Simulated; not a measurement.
Q: Mg2Si (fluorite or antifluorite type, Fm-3m) is relaxed with the unnamed program at the PBE level (PAW). What lattice parameters of the conventional cell result?

A: a = 6.364 Å.

Q: Is it a metal or does it have a gap at this level?

A: A gap of 0.22 eV, indirect.

Measured, for comparison: gap (eV) 0.77 [indirect, Γ–X; temperature not stated; as given in Byungki Ryu, Sungjin Park, Eun-Ae Choi et al., Journal of the Korean Physical Society (2019), arXiv:1905.06140] against 0.22. The calculation is for a static lattice.

The PBE relaxation kept the symmetry of its start.

Potentials: the later of the program's two PAW sets.
